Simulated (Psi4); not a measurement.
# SiH2Cl2 (dichlorosilane (DCS)): SVWN5/6-311+G(d,p)

What is the vertical singlet–triplet gap of SiH2Cl2 (dichlorosilane (DCS)) at SVWN5/6-311+G**? 

The results are computed with Psi4 1.11.

1 further run of the same task is left out (set aside as unsound or not needed).

**Measured values to compare with.**

From NIST CCCBDB, for the gas: dipole moment 1.13 D.

The runs below are set against these values where they give the same quantity.

## Step 1: The system as given

The species is SiH2Cl2 (5 atoms), meant as a singlet with charge 0. SMILES: `Cl[SiH2]Cl`. The shape is that of a PBE0-D4/def2-TZVP optimisation.

Bond lengths: Cl1–Si2 2.040 Å, Si2–Cl3 2.040 Å, Si2–H4 1.476 Å, Si2–H5 1.476 Å. Angles: Cl1–Si2–Cl3 110.1°, Cl1–Si2–H4 108.5°, Cl1–Si2–H5 108.5°, Cl3–Si2–H4 108.5°, Cl3–Si2–H5 108.5°, H4–Si2–H5 112.7°.

## Step 2: A single-point energy at SVWN5/6-311+G(d,p)

input.dat

```
memory 1600 MB

molecule system {
  Cl    -1.036100    -0.393400     1.609300
  Si     0.136800    -0.071700    -0.028900
  Cl    -0.799200     1.196800    -1.324000
  H      0.352000    -1.362200    -0.711200
  H      1.396500     0.556600     0.413400
  symmetry c1
  no_reorient
  no_com
}

set {
  basis                6-311+G**
  puream               true
  e_convergence        1e-09
  d_convergence        1e-08
  scf_type             pk
  dft_radial_points    99
  dft_spherical_points 590
}

e_tot, wfn = energy('scf', dft_functional={"name": "SVWN5", "x_functionals": {"LDA_X": {}}, "c_functionals": {"LDA_C_VWN": {}}}, return_wfn=True)
oeprop(wfn, 'DIPOLE', 'MAYER_INDICES', 'MULLIKEN_CHARGES')
```

On the command line:

```sh
$ psi4 input.dat output.dat -n 1
```

output.dat (excerpt; [...] marks lines left out):

```text
[...]
  Running in c1 symmetry.
[...]
  Nuclear repulsion =  191.963420987880852
[...]
  Multiplicity = 1
[...]
  Nalpha       = 25
  Nbeta        = 25
[...]
    Number of basis functions: 102
[...]
   @RKS iter   1: -1206.99073822835840   -7.53401e-03   4.77396e-03 DIIS/ADIIS
[...]
   @RKS iter  10: -1207.08578072901082    0.00000e+00   5.23875e-09 DIIS
[...]
    Orbital Energies [Eh]
    ---------------------
    Doubly Occupied:
       1A   -100.363227     2A   -100.363222     3A    -65.190882
       4A     -9.164344     5A     -9.164333     6A     -7.023892
       7A     -7.023885     8A     -7.016525     9A     -7.016518
      10A     -7.015982    11A     -7.015975    12A     -5.093791
      13A     -3.535671    14A     -3.533411    15A     -3.530138
      16A     -0.791543    17A     -0.766675    18A     -0.514382
      19A     -0.391942    20A     -0.384458    21A     -0.380306
      22A     -0.317568    23A     -0.311575    24A     -0.303285
      25A     -0.290305
[...]
  @RKS Final Energy: -1207.08578072901082
   => Energetics <=
    Nuclear Repulsion Energy =            191.9634209878808520
    One-Electron Energy =               -2054.9445914067046033
    Two-Electron Energy =                 729.8122509556578734
    DFT Exchange-Correlation Energy =     -73.9168612658449433
    Empirical Dispersion Energy =           0.0000000000000000
    VV10 Nonlocal Energy =                  0.0000000000000000
    Total Energy =                      -1207.0857807290108212
[...]
 Multipole Moments:
 ------------------------------------------------------------------------------------
     Multipole            Electronic (a.u.)      Nuclear  (a.u.)        Total (a.u.)
 ------------------------------------------------------------------------------------
 L = 1.  Multiply by 2.5417464519 to convert [e a0] to [Debye]
 Dipole X            :         52.5783382          -52.0362545            0.5420837
 Dipole Y            :        -22.6335316           22.3902310           -0.2433006
 Dipole Z            :         -7.9262920            7.8380171           -0.0882749
 Magnitude           :                                                    0.6007016
[...]
  Mulliken Charges: (a.u.)
   Center  Symbol    Alpha    Beta     Spin     Total
       1    CL     8.55156  8.55156  0.00000 -0.10313
       2    SI     6.88102  6.88102  0.00000  0.23797
       3    CL     8.55154  8.55154  0.00000 -0.10308
       4     H     0.50794  0.50794  0.00000 -0.01588
       5     H     0.50794  0.50794  0.00000 -0.01588
   Total alpha = 25.00000, Total beta = 25.00000, Total charge =  0.00000
  Mayer Bond Indices:
[...]
```

It took 6.9 s on 1 thread of Intel Xeon Platinum 8375C at 2.90GHz (Ice Lake), shared host; peak memory 0.58 GiB.

## Step 3: The triplet: energy and gradient at USVWN5/6-311+G(d,p)

cl2h2si.dat

```
memory 1600 mb

molecule {
  0 3
  Cl    -1.95794524    -0.74341826     3.04113625
  Si     0.25851453    -0.13549336    -0.05461309
  Cl    -1.51026912     2.26162423    -2.50199739
  H      0.66518360    -2.57418493    -1.34397322
  H      2.63900253     1.05182156     0.78121278
  units au
  symmetry c1
  no_reorient
  no_com
}

set {
  basis 6-311+G**
  reference uks
  puream true
  e_convergence 1e-09
  d_convergence 1e-08
  scf_type pk
  dft_radial_points 99
  dft_spherical_points 590
  maxiter 100
}

e_tot, wfn = gradient('scf', dft_functional={"name": "SVWN5", "x_functionals": {"LDA_X": {}}, "c_functionals": {"LDA_C_VWN": {}}}, return_wfn=True)
print_variables()
```

On the command line:

```sh
$ psi4 -i cl2h2si.dat -o cl2h2si.out -n 1
```

cl2h2si.out (excerpt; [...] marks lines left out):

```text
[...]
  Running in c1 symmetry.
[...]
  Nuclear repulsion =  191.963421061022473
[...]
  Multiplicity = 3
[...]
  Nalpha       = 26
  Nbeta        = 24
[...]
    Number of basis functions: 102
[...]
   @UKS iter   1: -1206.69623523779137    2.86969e-01   5.22998e-03 DIIS/ADIIS
[...]
   @UKS iter  21: -1206.84944354449453   -3.41061e-12   2.62399e-09 DIIS
[...]
   @S^2 Observed:                2.000945052E+00
[...]
  @UKS Final Energy: -1206.84944354449453
   => Energetics <=
    Nuclear Repulsion Energy =            191.9634210610224727
    One-Electron Energy =               -2053.9457945336698685
    Two-Electron Energy =                 728.9778672297516096
    DFT Exchange-Correlation Energy =     -73.8449373015987902
    Empirical Dispersion Energy =           0.0000000000000000
    VV10 Nonlocal Energy =                  0.0000000000000000
    Total Energy =                      -1206.8494435444945339
[...]
 Multipole Moments:
 ------------------------------------------------------------------------------------
     Multipole            Electronic (a.u.)      Nuclear  (a.u.)        Total (a.u.)
 ------------------------------------------------------------------------------------
 L = 1.  Multiply by 2.5417464519 to convert [e a0] to [Debye]
 Dipole X            :         52.2043267          -52.0362546            0.1680721
 Dipole Y            :        -22.4672111           22.3902311           -0.0769801
 Dipole Z            :         -7.8628292            7.8380169           -0.0248123
 Magnitude           :                                                    0.1865203
[...]
  -Total Gradient:
     Atom            X                  Y                   Z
    ------   -----------------  -----------------  -----------------
       1        0.017137107468     0.021752533648    -0.053026962871
       2        0.001068657725    -0.001726799271     0.001942178230
       3        0.007042952653    -0.031109281714     0.046542808345
       4       -0.008450455374     0.013207921400     0.006763967856
       5       -0.016799128150    -0.002124017312    -0.002221795564
[...]
```

It took 21 s on 1 thread of Intel Xeon Platinum 8375C at 2.90GHz (Ice Lake), shared host; peak memory 0.58 GiB.

## Step 4: Outcome

Level: SVWN5/6-311+G**.

| quantity | value |
| --- | --- |
| singlet: total energy | -1207.08578 Eh |
| singlet: dipole moment | 1.53 D |
| singlet: HOMO energy | -7.90 eV |
| singlet: LUMO energy | -1.41 eV |
| singlet: HOMO–LUMO gap | 6.49 eV |
| triplet: total energy | -1206.84944 Eh |
| triplet: dipole moment | 0.47 D |
| triplet: HOMO energy (highest over α and β) | -1.94 eV |
| triplet: ⟨S²⟩ | 2.001 |
| triplet: largest force on an atom | 3.076 eV/Å |
| vertical energy of the triplet above the singlet | 6.431 eV |

What this shows: At this shape the triplet lies 6.43 eV (148 kcal/mol) above the singlet. At SVWN5/6-311+G**: The measured dipole moment is 1.13 D (NIST CCCBDB); the computed value is 0.40 D (35 %) too high.
